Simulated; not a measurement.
# C6H7N: one molecule under many settings, part 2 of 2

Gaussian basis; the settings change from run to run. The steps go on from the part before.

## 7. BLYP/def2-TZVPP

This run has a point charge of 1.00 e beside it, D4 dispersion.

File in.yaml:

```yaml
crystal:
  periodic: [false, false, false]
  atoms:
    - {symbol: C, position_ang: [1.543757, 0.579866, 1.478562]}
    - {symbol: C, position_ang: [0.509394, 0.249773, 0.450199]}
    - {symbol: C, position_ang: [-0.159272, -0.971265, 0.453570]}
    - {symbol: C, position_ang: [-1.108339, -1.225746, -0.521456]}
    - {symbol: C, position_ang: [-1.363065, -0.253800, -1.473318]}
    - {symbol: C, position_ang: [-0.647722, 0.931827, -1.397148]}
    - {symbol: N, position_ang: [0.263105, 1.185879, -0.467479]}
    - {symbol: H, position_ang: [1.684587, -0.236221, 2.187924]}
    - {symbol: H, position_ang: [2.499028, 0.795608, 0.994603]}
    - {symbol: H, position_ang: [1.253973, 1.478662, 2.027705]}
    - {symbol: H, position_ang: [0.065611, -1.709503, 1.214524]}
    - {symbol: H, position_ang: [-1.640659, -2.170333, -0.536962]}
    - {symbol: H, position_ang: [-2.095638, -0.404942, -2.256585]}
    - {symbol: H, position_ang: [-0.817861, 1.720894, -2.125341]}
basis:
  gaussian: {orbitals: def2-TZVPP, point_charges: [{charge: 1.00, position_ang: [5.344, -0.037, 0.841]}]}
hamiltonian: {xc: {name: BLYP}, dispersion: d4}
output: {forces: true}
```

On the command line:

```sh
> dft run in.yaml --threads 2 --pin off --events-out ev --progress --plain --max-ram 22528MiB --backend cuda --devices 0, --max-vram 18GiB
```

The log of the run, cut to the lines that bear on the results:

```text
Functional definition: BLYP
  name "BLYP"
  cite "Becke, Phys. Rev. A 38, 3098 (1988) doi:10.1103/PhysRevA.38.3098"
  cite "Lee, Yang & Parr, Phys. Rev. B 37, 785 (1988) doi:10.1103/PhysRevB.37.785"
[...]
1648 factors; their error is unknown
[...]
mean field -7825.85273170 eV, -287.5947833364 hartree, gradient 8.4e-5 eV, S^2 0.000000; 0 other end points of the search recorded, 0 dependent functions left out
[...]
reference -7825.85312596 eV, -287.5947978252 hartree; 25, 25 occupied and 290, 290 virtual orbitals, 1648 factors
Total energy: -7826.64340566 eV, -287.6238400687 hartree
Atom 0 at     1.543757     0.579866     1.478562 Å, force    -0.009716    -0.031034     0.393854 eV/Å
Atom 1 at     0.509394     0.249773     0.450199 Å, force    -0.029132    -0.276478     0.023476 eV/Å
Atom 2 at    -0.159272    -0.971265     0.453570 Å, force     0.223140    -0.249963     0.391238 eV/Å
[...]
Atom 4 at    -1.363065    -0.253800    -1.473318 Å, force    -0.280134    -0.113346    -0.255058 eV/Å
Atom 5 at    -0.647722     0.931827    -1.397148 Å, force    -0.282388     0.397132    -0.572070 eV/Å
Atom 6 at     0.263105     1.185879    -0.467479 Å, force     0.554334     0.635923     0.111599 eV/Å
Atom 7 at     1.684587    -0.236221     2.187924 Å, force    -0.007446    -0.130405     0.172299 eV/Å
Atom 8 at     2.499028     0.795608     0.994603 Å, force     0.414607     0.167375    -0.207479 eV/Å
Atom 9 at     1.253973     1.478662     2.027705 Å, force     0.070736     0.135199     0.088162 eV/Å
Atom 10 at     0.065611    -1.709503     1.214524 Å, force    -0.011748    -0.131865     0.117431 eV/Å
Atom 11 at    -1.640659    -2.170333    -0.536962 Å, force    -0.066938    -0.109790     0.005949 eV/Å
Atom 12 at    -2.095638    -0.404942    -2.256585 Å, force    -0.094489    -0.017754    -0.094695 eV/Å
Atom 13 at    -0.817861     1.720894    -2.125341 Å, force    -0.032763     0.097775    -0.095980 eV/Å
Dipole moment:    -0.574519    -0.376128    -0.074893 e Å
```

It took 5 s on 1 × H100 (card shared with other runs) with 2 threads of AMD EPYC 7R13, shared host; peak host memory 0.86 GiB.

Largest force 0.851 eV/Å, dipole 3.32 D.

## 8. HSE06/pcseg-2

This run has charge +1, multiplicity 2, D3(BJ) with three-body dispersion, high accuracy.

in.yaml, as its differences from that of step 7:

```diff
@@ -18,4 +18,6 @@
 basis:
-  gaussian: {orbitals: def2-TZVPP, point_charges: [{charge: 1.00, position_ang: [5.344, -0.037, 0.841]}]}
-hamiltonian: {xc: {name: BLYP}, dispersion: d4}
-output: {forces: true}
+  gaussian: {orbitals: pcseg-2}
+total_charge: 1
+magnetization: {spin_polarized: true, initial_magnetization: 1}
+hamiltonian: {xc: {name: HSE06}, dispersion: d3bjatm}
+accuracy: high
```

Launched as before.

The log of the run, cut to the lines that bear on the results:

```text
Functional definition: HSE06
  name "HSE06"
  cite "Heyd, Scuseria & Ernzerhof, J. Chem. Phys. 118, 8207 (2003) doi:10.1063/1.1564060"
  cite "Krukau, Vydrov, Izmaylov & Scuseria, J. Chem. Phys. 125, 224106 (2006) doi:10.1063/1.2404663"
  cite "Heyd & Scuseria, J. Chem. Phys. 120, 7274 (2004) doi:10.1063/1.1668634"
  cite "Ernzerhof & Perdew, J. Chem. Phys. 109, 3313 (1998) doi:10.1063/1.476928"
  cite "Perdew, Burke & Ernzerhof, Phys. Rev. Lett. 77, 3865 (1996) doi:10.1103/PhysRevLett.77.3865"
  parent pbe
[...]
  # The whole range is PBE's own exchange, as in plane waves. The composition of these papers is wPBEh.
[...]
5749 factors; integrals over basis functions are off by at most 2.8e-8 eV
126 factors; integrals over basis functions are off by at most 2.1e-9 eV
[...]
mean field -7809.76260716 eV, -287.0034821661 hartree, gradient 2.8e-8 eV, S^2 0.768425; 5 other end points of the search recorded, 0 dependent functions left out
reference -7809.76261234 eV, -287.0034823563 hartree; 25, 24 occupied and 283, 284 virtual orbitals, 5749 factors
Total energy: -7809.98874491 eV, -287.0117925748 hartree
```

Run time: 22 s. Hardware: 1 × H100 (card shared with other runs) with 2 threads of AMD EPYC 7R13, shared host; peak host memory 1.5 GiB.

⟨S²⟩ 0.768.

## 9. revPBE0/def2-mTZVP

This run has coordinates scaled by 1.12, D4 dispersion.

File in.yaml:

```yaml
crystal:
  periodic: [false, false, false]
  atoms:
    - {symbol: C, position_ang: [1.729008, 0.649450, 1.655990]}
    - {symbol: C, position_ang: [0.570521, 0.279746, 0.504223]}
    - {symbol: C, position_ang: [-0.178385, -1.087817, 0.507998]}
    - {symbol: C, position_ang: [-1.241340, -1.372836, -0.584030]}
    - {symbol: C, position_ang: [-1.526633, -0.284255, -1.650116]}
    - {symbol: C, position_ang: [-0.725448, 1.043646, -1.564806]}
    - {symbol: N, position_ang: [0.294678, 1.328184, -0.523576]}
    - {symbol: H, position_ang: [1.886738, -0.264568, 2.450475]}
    - {symbol: H, position_ang: [2.798911, 0.891081, 1.113956]}
    - {symbol: H, position_ang: [1.404450, 1.656101, 2.271029]}
    - {symbol: H, position_ang: [0.073484, -1.914643, 1.360267]}
    - {symbol: H, position_ang: [-1.837538, -2.430773, -0.601398]}
    - {symbol: H, position_ang: [-2.347114, -0.453535, -2.527375]}
    - {symbol: H, position_ang: [-0.916004, 1.927401, -2.380382]}
basis:
  gaussian: {orbitals: def2-mTZVP}
hamiltonian: {xc: {name: revPBE0}, dispersion: d4}
output: {forces: true}
```

On the command line:

```sh
> dft run in.yaml --threads 2 --pin off --events-out ev --progress --plain --max-ram 22528MiB --backend cpu
```

The log of the run, cut to the lines that bear on the results:

```text
Functional definition: revPBE0
  name "revPBE0"
  cite "Zhang & Yang, Phys. Rev. Lett. 80, 890 (1998) doi:10.1103/PhysRevLett.80.890"
  cite "Adamo & Barone, J. Chem. Phys. 110, 6158 (1999) doi:10.1063/1.478522"
  cite "Perdew, Burke & Ernzerhof, Phys. Rev. Lett. 77, 3865 (1996) doi:10.1103/PhysRevLett.77.3865"
[...]
1468 factors; integrals over basis functions are off by at most 1.1e-3 eV
[...]
mean field -7819.71636060 eV, -287.3692758578 hartree, gradient 2.5e-5 eV, S^2 0.000000; 0 other end points of the search recorded, 0 dependent functions left out
[...]
reference -7819.71640678 eV, -287.3692775551 hartree; 25, 25 occupied and 129, 129 virtual orbitals, 1468 factors
Total energy: -7820.45125763 eV, -287.3962828258 hartree
Atom 0 at     1.729008     0.649450     1.655990 Å, force    -0.076508     0.261258    -0.264822 eV/Å
[...]
Atom 4 at    -1.526633    -0.284255    -1.650116 Å, force     1.570887     0.357743     1.656421 eV/Å
Atom 5 at    -0.725448     1.043646    -1.564806 Å, force     0.479139    -1.796888     1.770447 eV/Å
Atom 6 at     0.294678     1.328184    -0.523576 Å, force    -2.279348    -4.071877    -0.047650 eV/Å
Atom 7 at     1.886738    -0.264568     2.450475 Å, force    -0.532017     2.285525    -2.152551 eV/Å
Atom 8 at     2.798911     0.891081     1.113956 Å, force    -2.807050    -0.672854     1.300306 eV/Å
Atom 9 at     1.404450     1.656101     2.271029 Å, force     0.728451    -2.612580    -1.633468 eV/Å
Atom 10 at     0.073484    -1.914643     1.360267 Å, force    -0.699334     2.232038    -2.324559 eV/Å
Atom 11 at    -1.837538    -2.430773    -0.601398 Å, force     1.626806     2.882201     0.050698 eV/Å
Atom 12 at    -2.347114    -0.453535    -2.527375 Å, force     2.225371     0.435597     2.395618 eV/Å
Atom 13 at    -0.916004     1.927401    -2.380382 Å, force     0.614597    -2.383681     2.320599 eV/Å
Dipole moment:    -0.150754    -0.369140     0.063092 e Å
```

Run time: 4.6 s. Hardware: 2 threads of AMD EPYC 7R13, shared host.

Largest force 4.667 eV/Å, dipole 1.94 D.

## 10. PBE0-DH/aug-cc-pVDZ

Options: multiplicity 3, atoms shaken by 0.15 Å, a point charge of -1.00 e beside it, the search for lower states set to off.

File in.yaml:

```yaml
crystal:
  periodic: [false, false, false]
  atoms:
    - {symbol: C, position_ang: [1.585237, 0.611501, 1.414927]}
    - {symbol: C, position_ang: [0.611390, 0.464126, 0.676451]}
    - {symbol: C, position_ang: [-0.078233, -1.100775, 0.470818]}
    - {symbol: C, position_ang: [-0.985345, -1.168733, -0.206351]}
    - {symbol: C, position_ang: [-1.667856, -0.217955, -1.447793]}
    - {symbol: C, position_ang: [-0.858182, 0.894601, -1.186732]}
    - {symbol: N, position_ang: [0.190493, 0.835625, -0.469390]}
    - {symbol: H, position_ang: [1.947249, -0.229470, 2.189710]}
    - {symbol: H, position_ang: [2.304172, 0.956047, 1.156468]}
    - {symbol: H, position_ang: [1.127842, 1.524451, 2.072509]}
    - {symbol: H, position_ang: [-0.209740, -1.665048, 1.349418]}
    - {symbol: H, position_ang: [-1.654188, -2.180321, -0.477562]}
    - {symbol: H, position_ang: [-1.898185, -0.398876, -2.254485]}
    - {symbol: H, position_ang: [-0.909507, 1.428606, -2.109388]}
basis:
  gaussian: {orbitals: aug-cc-pVDZ, point_charges: [{charge: -1.00, position_ang: [5.949, 0.303, -0.424]}]}
magnetization: {spin_polarized: true, initial_magnetization: 2}
hamiltonian: {xc: {name: PBE0-DH}}
scf: {lower_state_search: off}
```

Same command.

The log of the run, cut to the lines that bear on the results:

```text
Functional definition: PBE0-DH
  name "PBE0-DH"
  cite "Brémond & Adamo, J. Chem. Phys. 135, 024106 (2011) doi:10.1063/1.3604569"
  cite "Perdew, Burke & Ernzerhof, Phys. Rev. Lett. 77, 3865 (1996) doi:10.1103/PhysRevLett.77.3865"
[...]
2251 factors; integrals over basis functions are off by at most 5.5e-4 eV
[...]
mean field -7797.26673453 eV, -286.5442673167 hartree, gradient 2.5e-6 eV, S^2 2.067357; 0 other end points of the search recorded, 0 dependent functions left out
7 core orbitals not correlated: weight in the atoms' cores, before any rotation towards them, 1.000 or more for the frozen orbitals, at most 0.000 for the correlated occupied ones
reference -7797.26679550 eV, -286.5442695573 hartree; 19, 17 occupied and 198, 200 virtual orbitals, 2251 factors
second order -33.65357355 eV of doubles, -0.00000000 eV of singles
Total energy: -7801.47349219 eV, -286.6988628094 hartree
Checks for a lower state left out: stability, starts, cluster_reference, orbital_swaps, neighbouring_geometries, increment
```

Wall time 21 s (2 threads of AMD EPYC 7R13, shared host); peak memory 0.99 GiB.

⟨S²⟩ 2.067.

## 11. All runs side by side

```tsv
level	charge	multiplicity	geometry	functions	energy (eV)	time
B97/def2-SVPD	-1	2	relaxed	196	-7817.040	67 s
BLYP/def2-SVP	0	1	shaken	133	-7810.427	2.9 s
r2SCANh/6-31G*	0	1	relaxed	119	-7821.074	3.5 s
PBEsol/aug-pcseg-2	0	1	relaxed	483	-7786.194	7.5 s
B97/6-31G*	0	1	relaxed	119	-7823.398	7 s
BLYP/def2-TZVPP	0	1	relaxed, point charge	315	-7826.643	5 s
HSE06/pcseg-2	1	2	relaxed	308	-7809.989	22 s
revPBE0/def2-mTZVP	0	1	scaled	154	-7820.451	4.6 s
PBE0-DH/aug-cc-pVDZ	0	3	shaken, point charge	224	-7801.473	21 s
```

## 12. Summary of results

This closing draws on all 2 parts.

| quantity | value |
| --- | --- |
| runs | 9 |
| quickest | BLYP/def2-SVP, 2.9 s |
| slowest | B97/def2-SVPD, 67 s |
| spread of total energies, same state and geometry | 37.2 eV |
| dipole, same state and geometry | 1.79 to 1.80 D |

B97/def2-SVPD took 23 times as long as BLYP/def2-SVP. The jobs differ in tasks and options as well as level. Total energies at one charge and spin differ by 37 eV between levels, so only differences within one level mean anything. At the PBE0-D4/def2-TZVP geometry and in the same state, runs without warnings or point charges leave forces up to 0.76 eV/Å (B97/6-31G*), against 4.7 eV/Å where the atoms were moved.
